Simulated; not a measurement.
**Si₂NH₇: single points with varied inputs**

Aim: run Si₂NH₇ under a spread of inputs, and see what each costs and gives.

Program: an electronic-structure code, Gaussian basis. Level of theory: the settings change from run to run. These are calculated values, not measurements.

### Step 1. The molecule

An earlier PBE0-D4 in a triple-zeta def2 set relaxation fixed the geometry.

SMILES `[SiH3]N[SiH3]`, 10 atoms, charge 0, spin multiplicity 1.

Atoms are counted from 1 here; the program's logs count them from 0.

Bond lengths: Si1–N2 1.726 Å, Si1–H4 1.484 Å, Si1–H5 1.490 Å, Si1–H6 1.488 Å, N2–Si3 1.726 Å, N2–H7 1.011 Å, Si3–H8 1.484 Å, Si3–H9 1.488 Å, Si3–H10 1.490 Å. Angles: N2–Si1–H4 107.4°, N2–Si1–H5 112.6°, N2–Si1–H6 110.9°, H4–Si1–H5 109.0°, H4–Si1–H6 109.9°, H5–Si1–H6 107.1°, Si1–N2–Si3 128.9°, Si1–N2–H7 115.5°, Si3–N2–H7 115.5°, N2–Si3–H8 107.4°, N2–Si3–H9 110.9°, N2–Si3–H10 112.6°, H8–Si3–H9 109.8°, H8–Si3–H10 109.0°, H9–Si3–H10 107.1°.

Geometry (Å):

```mol
H7NSi2
  3D, bonds by distance, orders not assigned

 10  9  0  0  0  0  0  0  0  0999 V2000
   -1.0429    0.7583   -0.8799 Si  0  0
    0.1199    0.5004    0.3687 N   0  0
    0.9957   -0.9353    0.7555 Si  0  0
   -1.3735   -0.5672   -1.4585 H   0  0
   -0.5323    1.6452   -1.9625 H   0  0
   -2.2743    1.3939   -0.3364 H   0  0
    0.3619    1.3172    0.9130 H   0  0
    0.4033   -2.0423   -0.0349 H   0  0
    0.8975   -1.2429    2.2085 H   0  0
    2.4447   -0.8272    0.4267 H   0  0
  1  2  8  0
  2  3  8  0
  1  4  8  0
  1  5  8  0
  1  6  8  0
  2  7  8  0
  3  8  8  0
  3  9  8  0
  3 10  8  0
M  END
```

### Step 2. wB97X/cc-pVTZ-DK

Options: atoms shaken by 0.15 Å, density fitting with cc-pVTZ-jkfit, a point charge of 1.00 e beside it.

File in.yaml:

```yaml
crystal:
  periodic: [false, false, false]
  atoms:
    - {symbol: Si, position_ang: [-0.895494, 1.011720, -0.797817]}
    - {symbol: N, position_ang: [0.005007, 0.551264, 0.407703]}
    - {symbol: Si, position_ang: [1.045171, -1.157652, 0.724079]}
    - {symbol: H, position_ang: [-1.518582, -0.750233, -1.362748]}
    - {symbol: H, position_ang: [-0.659671, 1.728527, -1.898548]}
    - {symbol: H, position_ang: [-2.060634, 1.300949, -0.385354]}
    - {symbol: H, position_ang: [0.271571, 1.412793, 0.815615]}
    - {symbol: H, position_ang: [0.319310, -2.173705, -0.222847]}
    - {symbol: H, position_ang: [0.980836, -1.305002, 2.140224]}
    - {symbol: H, position_ang: [2.449565, -0.846521, 0.434602]}
basis:
  gaussian: {orbitals: cc-pVTZ-DK, fitting: {mean_field: cc-pVTZ-jkfit}, point_charges: [{charge: 1.00, position_ang: [5.583, -0.566, 0.125]}]}
hamiltonian: {xc: {name: wB97X}}
output: {forces: true}
```

Command:

```console
> dft run in.yaml --threads 2 --pin off --events-out ev --progress --plain --max-ram 32768MiB --backend cpu
```

Standard output (excerpt; [...] marks lines left out):

```text
Functional definition: wB97X
  name "wB97X"
  cite "Chai & Head-Gordon, J. Chem. Phys. 128, 084106 (2008) doi:10.1063/1.2834918"
  cite "Becke, J. Chem. Phys. 107, 8554 (1997) doi:10.1063/1.475007"
[...]
  # The coefficients of nought are those of the uniform gas.
[...]
      + exact_x_lr(omega)
[...]
      + integral(e_c_pw_opposite_spin*poly(b97_u_opposite, 1, cos1, cos2, cos3, cos4))
531 factors; integrals over basis functions are off by at most 7.6e-1 eV
531 factors; integrals over basis functions are off by at most 6.2e-7 eV
[...]
mean field -17390.99179144 eV, -639.1071602977 hartree, gradient 2.9e-5 eV, S^2 0.000000; 0 other end points of the search recorded, 0 dependent functions left out
[...]
reference -17390.99175343 eV, -639.1071589010 hartree; 21, 21 occupied and 175, 175 virtual orbitals, 531 factors
Total energy: -17390.99175343 eV, -639.1071589010 hartree
Relativity: scalar
Atom 0 at    -0.895494     1.011720    -0.797817 Å, force    -1.620758    -6.613543    -4.295425 eV/Å
Atom 1 at     0.005007     0.551264     0.407703 Å, force     5.411650    -4.131496     3.528452 eV/Å
Atom 2 at     1.045171    -1.157652     0.724079 Å, force    -3.392783     3.114236    -2.005240 eV/Å
Atom 3 at    -1.518582    -0.750233    -1.362748 Å, force     1.187922     2.589596     0.348931 eV/Å
Atom 4 at    -0.659671     1.728527    -1.898548 Å, force     1.540144     2.092934    -2.941702 eV/Å
Atom 5 at    -2.060634     1.300949    -0.385354 Å, force    -5.672109     2.238118     2.153039 eV/Å
Atom 6 at     0.271571     1.412793     0.815615 Å, force     1.103191     0.467050     1.627059 eV/Å
Atom 7 at     0.319310    -2.173705    -0.222847 Å, force     0.944084     0.885726     0.991233 eV/Å
Atom 8 at     0.980836    -1.305002     2.140224 Å, force    -0.080811    -0.483046     0.980704 eV/Å
Atom 9 at     2.449565    -0.846521     0.434602 Å, force     0.688278    -0.152336    -0.378441 eV/Å
Dipole moment:     0.209995     0.148201     0.341156 e Å
```

Wall time 9.5 s (2 threads, shared host); peak memory 0.48 GiB.

Largest force 8.051 eV/Å, dipole 2.05 D.

### Step 3. wB97M-V/cc-pVTZ-DK

Options: charge +1, multiplicity 2, the search for lower states set to full.

File in.yaml:

```yaml
crystal:
  periodic: [false, false, false]
  atoms:
    - {symbol: Si, position_ang: [-1.042933, 0.758335, -0.879905]}
    - {symbol: N, position_ang: [0.119926, 0.500358, 0.368697]}
    - {symbol: Si, position_ang: [0.995707, -0.935337, 0.755455]}
    - {symbol: H, position_ang: [-1.373472, -0.567233, -1.458491]}
    - {symbol: H, position_ang: [-0.532341, 1.645221, -1.962529]}
    - {symbol: H, position_ang: [-2.274268, 1.393860, -0.336423]}
    - {symbol: H, position_ang: [0.361940, 1.317233, 0.912960]}
    - {symbol: H, position_ang: [0.403262, -2.042342, -0.034927]}
    - {symbol: H, position_ang: [0.897482, -1.242858, 2.208464]}
    - {symbol: H, position_ang: [2.444697, -0.827237, 0.426709]}
basis:
  gaussian: {orbitals: cc-pVTZ-DK}
total_charge: 1
magnetization: {spin_polarized: true, initial_magnetization: 1}
hamiltonian: {xc: {name: wB97M-V}}
scf: {lower_state_search: full}
output: {forces: true}
```

Launched as before.

Standard output (excerpt; [...] marks lines left out):

```text
Functional definition: wB97M-V
  name "wB97M-V"
  cite "Mardirossian & Head-Gordon, J. Chem. Phys. 144, 214110 (2016) doi:10.1063/1.4952647"
  cite "Becke, J. Chem. Phys. 107, 8554 (1997) doi:10.1063/1.475007"
  cite "Vydrov & Van Voorhis, J. Chem. Phys. 133, 244103 (2010) doi:10.1063/1.3521275"
  # Of w^i u^j: cxij and so on, Table III.
[...]
  gx(w, u) = 1 - cx + cx01*u + cx10*w
  gss(w, u) = css00 + css04*u^4 + css10*w + css20*w^2 + css43*w^4*u^3
  gos(w, u) = cos00 + cos10*w + (cos20 + cos21*u)*w^2 + (cos60 + cos61*u)*w^6
[...]
      + integral(e_c_pw_mod_opposite_spin*gos(b97_w_opposite, b97_u_opposite)) + vv10(b, c)
1168 factors; their error is unknown
278 factors; integrals over basis functions are off by at most 1.2e-5 eV
[...]
Relativity: scalar
Atom 0 at    -1.042933     0.758335    -0.879905 Å, force    -2.340622    -0.290815    -2.247555 eV/Å
Atom 1 at     0.119926     0.500358     0.368697 Å, force     0.526881     1.207716     0.594226 eV/Å
Atom 2 at     0.995707    -0.935337     0.755455 Å, force     1.004449    -3.068676     0.433168 eV/Å
Atom 3 at    -1.373472    -0.567233    -1.458491 Å, force     0.258573     0.197011     0.273821 eV/Å
Atom 4 at    -0.532341     1.645221    -1.962529 Å, force     0.397259     0.056392     0.395612 eV/Å
Atom 5 at    -2.274268     1.393860    -0.336423 Å, force     0.381070     0.028871     0.323188 eV/Å
Atom 6 at     0.361940     1.317233     0.912960 Å, force     0.106294     0.449147     0.332799 eV/Å
Atom 7 at     0.403262    -2.042342    -0.034927 Å, force    -0.011068     0.420970     0.057983 eV/Å
Atom 8 at     0.897482    -1.242858     2.208464 Å, force    -0.147559     0.467723    -0.099988 eV/Å
Atom 9 at     2.444697    -0.827237     0.426709 Å, force    -0.175275     0.531660    -0.063253 eV/Å
Dipole moment:     0.117072     0.313550     0.178856 e Å
```

Wall time 52 s (2 threads, shared host); peak memory 0.85 GiB.

Largest force 3.258 eV/Å, ⟨S²⟩ 0.758.

### Step 4. wB97X-V/aug-cc-pVDZ

in.yaml, as its differences from that of step 3:

```diff
@@ -14,7 +14,4 @@
 basis:
-  gaussian: {orbitals: cc-pVTZ-DK}
-total_charge: 1
-magnetization: {spin_polarized: true, initial_magnetization: 1}
-hamiltonian: {xc: {name: wB97M-V}}
-scf: {lower_state_search: full}
+  gaussian: {orbitals: aug-cc-pVDZ}
+hamiltonian: {xc: {name: wB97X-V}}
 output: {forces: true}
```

Launched as before.

Standard output (excerpt; [...] marks lines left out):

```text
Functional definition: wB97X-V
  name "wB97X-V"
  cite "Mardirossian & Head-Gordon, Phys. Chem. Chem. Phys. 16, 9904 (2014) doi:10.1039/C3CP54374A"
  cite "Becke, J. Chem. Phys. 107, 8554 (1997) doi:10.1063/1.475007"
  cite "Vydrov & Van Voorhis, J. Chem. Phys. 133, 244103 (2010) doi:10.1063/1.3521275"
[...]
      + integral(e_c_pw_opposite_spin*poly(b97_u_opposite, cos0, cos1)) + vv10(b, c)
1371 factors; integrals over basis functions are off by at most 8.6e-4 eV
597 factors; integrals over basis functions are off by at most 4.7e-6 eV
[...]
mean field -17357.04692684 eV, -637.8597095323 hartree, gradient 3.5e-5 eV, S^2 0.000000; 0 other end points of the search recorded, 0 dependent functions left out
[...]
reference -17357.04692196 eV, -637.8597093531 hartree; 21, 21 occupied and 119, 119 virtual orbitals, 1371 factors
Total energy: -17357.04692196 eV, -637.8597093531 hartree
Atom 0 at    -1.042933     0.758335    -0.879905 Å, force    -0.530703     0.134092    -0.568630 eV/Å
Atom 1 at     0.119926     0.500358     0.368697 Å, force     0.105514     0.462968     0.347701 eV/Å
Atom 2 at     0.995707    -0.935337     0.755455 Å, force     0.410590    -0.647689     0.186829 eV/Å
Atom 3 at    -1.373472    -0.567233    -1.458491 Å, force    -0.043302    -0.173395    -0.070180 eV/Å
Atom 4 at    -0.532341     1.645221    -1.962529 Å, force     0.077956     0.109400    -0.129913 eV/Å
Atom 5 at    -2.274268     1.393860    -0.336423 Å, force    -0.149088     0.072752     0.077992 eV/Å
Atom 6 at     0.361940     1.317233     0.912960 Å, force     0.055277     0.189581     0.127604 eV/Å
Atom 7 at     0.403262    -2.042342    -0.034927 Å, force    -0.081140    -0.141624    -0.100927 eV/Å
Atom 8 at     0.897482    -1.242858     2.208464 Å, force    -0.023447    -0.032061     0.179082 eV/Å
Atom 9 at     2.444697    -0.827237     0.426709 Å, force     0.178343     0.025975    -0.049558 eV/Å
Dipole moment:     0.043212     0.145816     0.097118 e Å
```

Run time: 14 s. Hardware: 2 threads, shared host; peak memory 0.51 GiB.

Largest force 0.789 eV/Å, dipole 0.87 D.

### Step 5. r2SCAN0/def2-TZVPP

This run has coordinates scaled by 1.25.

File in.yaml:

```yaml
crystal:
  periodic: [false, false, false]
  atoms:
    - {symbol: Si, position_ang: [-1.303667, 0.947919, -1.099881]}
    - {symbol: N, position_ang: [0.149908, 0.625447, 0.460872]}
    - {symbol: Si, position_ang: [1.244634, -1.169171, 0.944319]}
    - {symbol: H, position_ang: [-1.716840, -0.709042, -1.823114]}
    - {symbol: H, position_ang: [-0.665426, 2.056526, -2.453161]}
    - {symbol: H, position_ang: [-2.842835, 1.742325, -0.420529]}
    - {symbol: H, position_ang: [0.452424, 1.646542, 1.141200]}
    - {symbol: H, position_ang: [0.504078, -2.552927, -0.043658]}
    - {symbol: H, position_ang: [1.121852, -1.553573, 2.760580]}
    - {symbol: H, position_ang: [3.055872, -1.034046, 0.533386]}
basis:
  gaussian: {orbitals: def2-TZVPP}
hamiltonian: {xc: {name: r2SCAN0}}
output: {forces: true}
```

Same command.

Standard output (excerpt; [...] marks lines left out):

```text
Functional definition: r2SCAN0
  name "r2SCAN0"
  cite "Bursch, Neugebauer, Ehlert & Grimme, J. Chem. Phys. 156, 134105 (2022) doi:10.1063/5.0086040"
  cite "Furness, Kaplan, Ning, Perdew & Sun, J. Phys. Chem. Lett. 11, 8208 (2020) doi:10.1021/acs.jpclett.0c02405"
  cite "Furness, Kaplan, Ning, Perdew & Sun, J. Phys. Chem. Lett. 11, 9248 (2020) doi:10.1021/acs.jpclett.0c03077"
  parent r2scan
[...]
1150 factors; their error is unknown
[...]
mean field -17349.85774957 eV, -637.5955121407 hartree, gradient 4.1e-5 eV, S^2 0.000000; 0 other end points of the search recorded, 0 dependent functions left out
[...]
reference -17349.85776257 eV, -637.5955126184 hartree; 21, 21 occupied and 192, 192 virtual orbitals, 1150 factors
Total energy: -17349.85776257 eV, -637.5955126184 hartree
Atom 0 at    -1.303667     0.947919    -1.099881 Å, force     0.760075    -0.315563     0.737184 eV/Å
Atom 1 at     0.149908     0.625447     0.460872 Å, force     0.393740     1.193843     0.745170 eV/Å
Atom 2 at     1.244634    -1.169171     0.944319 Å, force    -0.622437     0.833557    -0.371847 eV/Å
Atom 3 at    -1.716840    -0.709042    -1.823114 Å, force     0.802083     2.933285     1.366003 eV/Å
Atom 4 at    -0.665426     2.056526    -2.453161 Å, force    -1.043951    -1.935920     2.409154 eV/Å
Atom 5 at    -2.842835     1.742325    -0.420529 Å, force     2.755247    -1.407768    -1.101675 eV/Å
Atom 6 at     0.452424     1.646542     1.141200 Å, force    -1.273651    -4.450045    -3.020610 eV/Å
Atom 7 at     0.504078    -2.552927    -0.043658 Å, force     1.262253     2.548895     1.738835 eV/Å
Atom 8 at     1.121852    -1.553573     2.760580 Å, force     0.151126     0.759216    -3.191736 eV/Å
Atom 9 at     3.055872    -1.034046     0.533386 Å, force    -3.184484    -0.159501     0.689523 eV/Å
Dipole moment:     0.012083     0.038866     0.025154 e Å
```

Run time: 8.5 s. Hardware: 2 threads, shared host; peak memory 0.5 GiB.

Largest force 5.527 eV/Å, dipole 0.23 D.

(Part 1 of 2 ends here.)
